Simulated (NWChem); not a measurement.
# N2O (nitrous oxide): PBE0/SBKJC-VDZ (core potential)

What is the vertical ionisation energy of N2O (nitrous oxide) at PBE0/SBKJC-VDZ (core potential)? 

The calculation is run with NWChem 7.3.0.

3 further runs of the same task are left out: 3 set aside as unsound or not needed.

**What was measured.**

From NIST CCCBDB, for the gas: dipole moment 0.17 D.

How close the calculation comes is told below.

## Step 1: The system as given

N2O has 3 atoms, charge 0, and is taken as a singlet. As SMILES, `N#[N+][O-]`. The shape is that of a PBE0-D4/def2-TZVP optimisation.

Bond lengths: N1–N2 1.118 Å, N2–O3 1.174 Å. Angles: N1–N2–O3 180.0°.

## Step 2: The energy at PBE0/SBKJC-VDZ (core potential)

The input, mol.nw:

```
start mol
title "N2O PBE0"
memory stack 880 mb heap 220 mb global 1100 mb

geometry units angstrom noautosym nocenter noautoz
 N       -0.511700       1.001300      -0.167900
 N       -0.008400       0.016500      -0.002800
 O        0.520100      -1.017800       0.170700
end

basis spherical bse
 N library SBKJC-VDZ
 O library SBKJC-VDZ
end

ecp bse
 N library SBKJC-VDZ
 O library SBKJC-VDZ
end

dft
 xc pbe0
 grid fine
 convergence energy 1e-08
 maxiter 100
 mulliken
 noprint "final vectors analysis"
end

task dft energy
```

On the command line:

```
$ nwchem mol.nw > mol.out
```

Standard output:

```text
[...]
          Wavefunction type:  closed shell.
          No. of atoms     :     3
          No. of electrons :    16
[...]
          Charge           :     0
          Spin multiplicity:     1
[...]
          AO basis - number of functions:    24
[...]
              XC Information
              --------------
                         PBE0 Method XC Functional
                     Hartree-Fock (Exact) Exchange  0.250
          PerdewBurkeErnzerhof Exchange Functional  0.750
            Perdew 1991 LDA Correlation Functional  1.000 local
           PerdewBurkeErnz. Correlation Functional  1.000 non-local
[...]
 d= 0,ls=0.0,diis     1    -35.4495985933 -6.77D+01  1.25D-01  1.04D+00     0.2
[...]
 d= 0,ls=0.0,diis    10    -35.5807907912 -6.72D-10  4.00D-07  9.01D-11     0.9
         Total DFT energy =      -35.580790791196
      One electron energy =     -120.066833343022
           Coulomb energy =       60.584265517610
    Exchange-Corr. energy =       -8.371607747788
 Nuclear repulsion energy =       32.273384782005
[...]
      Total Density - Mulliken Population Analysis
     ---------------------------------------------
    Atom       Charge   Shell Charges
 -----------   ------   -------------------------------------------------------
    1 N    5     5.39   1.31  2.71  0.93  0.44
    2 N    5     4.79   1.19  3.06 -0.03  0.57
    3 O    6     5.82   1.44  3.46  0.17  0.75
[...]
```

Run time: 1.4 s. Hardware: 1 thread of Intel Xeon Platinum 8488C (Sapphire Rapids), shared host; peak memory 0.11 GiB.

## Step 3: The doublet cation

The input, sp.nw:

```
start sp
memory 2200 mb
charge 1
geometry units angstroms noautosym nocenter noautoz
N    -0.511700    1.001300   -0.167900
N    -0.008400    0.016500   -0.002800
O     0.520100   -1.017800    0.170700
end
basis spherical bse
* library SBKJC-VDZ
end
ecp bse
N library SBKJC-VDZ
O library SBKJC-VDZ
end
dft
xc pbe0
mult 2
grid fine
convergence energy 1e-08
maxiter 100
mulliken
print low
end
task dft energy
```

On the command line:

```
$ nwchem sp.nw > sp.out
```

Standard output:

```text
[...]
 d= 0,ls=0.0,diis     1    -35.0186698895 -6.73D+01  5.51D-02  1.31D-01     0.2
[...]
 d= 0,ls=0.0,diis    13    -35.1102438136 -1.57D-09  6.40D-07  1.14D-11     1.9
[...]
         Total DFT energy =      -35.110243813552
      One electron energy =     -114.141415531965
           Coulomb energy =       54.730569903985
    Exchange-Corr. energy =       -7.972782967576
 Nuclear repulsion energy =       32.273384782005
[...]
      Total Density - Mulliken Population Analysis
     ---------------------------------------------
    Atom       Charge   Shell Charges
 -----------   ------   -------------------------------------------------------
    1 N    5     5.03   1.37  2.51  1.02  0.13
    2 N    5     4.51   1.18  3.09 -0.08  0.33
    3 O    6     5.46   1.49  3.29  0.29  0.40
[...]
      <S2> =      0.7757 (Exact =     0.7500)
[...]
```

Wall time 2.4 s (1 thread of Intel Xeon Platinum 8488C (Sapphire Rapids), shared host); peak memory 0.11 GiB.

## Step 4: Summary of results

At PBE0/SBKJC-VDZ (core potential):

| quantity | value |
| --- | --- |
| singlet N2O: total energy | -35.58079 Eh |
| singlet N2O: dipole moment | 0.26 D |
| doublet cation: total energy | -35.11024 Eh |
| doublet cation: ⟨S²⟩ | 0.776 |
| vertical ionisation energy (to the doublet cation) | 12.804 eV |

In words: The vertical ionisation energy comes to 12.80 eV (1235 kJ/mol). At PBE0/SBKJC-VDZ: The measured dipole moment is 0.17 D (NIST CCCBDB); the computed value is 0.09 D (51 %) too high. Mulliken charges (doublet cation) run from -0.03 on N1 to +0.54 on O3; they depend strongly on the basis.
